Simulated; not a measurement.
# PH3 (triplet): inputs that go wrong

2 inputs are run for PH3 (triplet) as typed; the log has to tell whether the result can be used and what must change.

Method: the settings change from run to run; program: unnamed code, Gaussian basis.

21 further runs of the same task are left out: 5 for a known fault of the program, 5 that didn't finish, 11 set aside as unsound or not needed.

### 1 The system

The geometry is a PBE0/def2-TZVPD stationary point (not a proven minimum) of the parent state, kept for this charge and spin.

4 atoms, charge 0, spin multiplicity 3.

Atoms are counted from 1 here; the program's logs count them from 0.

Bond lengths: P1–H2 1.439 Å, P1–H3 1.439 Å, P1–H4 1.439 Å. Angles: H2–P1–H3 93.3°, H2–P1–H4 93.3°, H3–P1–H4 93.3°.

### 2 Attempt 1

in.yaml

```yaml
crystal:
  periodic: [false, false, false]
  atoms:
    - {symbol: P, position_ang: [0.001751, 0.002274, -0.069394]}
    - {symbol: H, position_ang: [1.190325, -0.014566, 0.741584]}
    - {symbol: H, position_ang: [-0.630487, 1.018495, 0.729511]}
    - {symbol: H, position_ang: [-0.613631, -1.073821, 0.661360]}
basis:
  gaussian: {orbitals: STO-3G, point_charges: [{charge: -1.00, position_ang: [4.493, -0.724, -0.957]}]}
magnetization: {spin_polarized: false, initial_magnetization: 2}
correlation: {active_space: {window: {electrons: 4, orbitals: 4}, states: [{multiplicity: 3, irrep: E1u, weights: [1]}]}}
```

The run is started by

```sh
dft run in.yaml --threads 1 --pin off --events-out ev --progress --plain --max-ram 2393MiB
```

The log of the run:

```text
Functional definition: HF
  name "HF"
  cite "Fock, Z. Phys. 61, 126 (1930) doi:10.1007/BF01340294"
  parent pbe
  exchange = exact_x
  correlation = 0
183 factors; integrals over basis functions are off by at most 2.5e-8 eV
mean field evaluation 1: about -9205.0145 eV, gradient 3.5e0 eV
mean field evaluation 2: about -9205.0629 eV, gradient 3.5e0 eV
mean field evaluation 4: about -9205.2409 eV, gradient 1.7e-1 eV
mean field evaluation 8: about -9205.2401 eV, gradient 2.2e-2 eV
mean field evaluation 16: about -9205.3464 eV, gradient 2.4e-6 eV
mean field evaluation 32: about -9205.3317 eV, gradient 1.3e-1 eV
mean field -9205.34635820 eV, -338.2902390562 hartree, gradient 2.4e-6 eV, S^2 2.000000; 4 other end points of the search recorded, 0 dependent functions left out
reference -9205.34635820 eV, -338.2902390562 hartree; 10, 8 occupied and 2, 4 virtual orbitals, 183 factors
Error: the irrep E1u is not accepted for these orbitals, which take A, or 1 to 1
```

It took 0.09 s on 1 thread of Arm Neoverse V2, shared host.

What is wrong: The run stopped with an error. The symmetry label isn't in the molecule's group. To mend it, name an irrep that the log lists.

### 3 Attempt 2

in.yaml

```yaml
crystal:
  periodic: [false, false, false]
  atoms:
    - {symbol: P, position_ang: [0.001751, 0.002274, -0.069394]}
    - {symbol: H, position_ang: [1.190325, -0.014566, 0.741584]}
    - {symbol: H, position_ang: [-0.630487, 1.018495, 0.729511]}
    - {symbol: H, position_ang: [-0.613631, -1.073821, 0.661360]}
basis:
  gaussian: {orbitals: 6-31G}
magnetization: {spin_polarized: false, initial_magnetization: 2}
correlation: {method: ccsd_t, frozen_orbitals: {P: 0}}
output: {forces: true}
```

Same command.

The log of the run:

```text
Functional definition: HF
  name "HF"
  cite "Fock, Z. Phys. 61, 126 (1930) doi:10.1007/BF01340294"
  parent pbe
  exchange = exact_x
  correlation = 0
Error: "frozen_orbitals" has no count for H
```

It took 0.03 s on 1 thread of Arm Neoverse V2, shared host.

What is wrong: The run was refused. The frozen-orbital counts are incomplete or too large. Fix: leave frozen_orbitals out, or give each element a count that its core has.

### 4 Summary

| attempt | level | ended | cause | time |
| --- | --- | --- | --- | --- |
| 1 | CASSCF(4,4)/STO-3G | stopped by an error | the symmetry label isn't in the molecule's group | 0.09 s |
| 2 | CCSD(T) on ROHF/6-31G | refused | the frozen-orbital counts are incomplete or too large | 0.03 s |

1 stopped by an error, 1 refused.
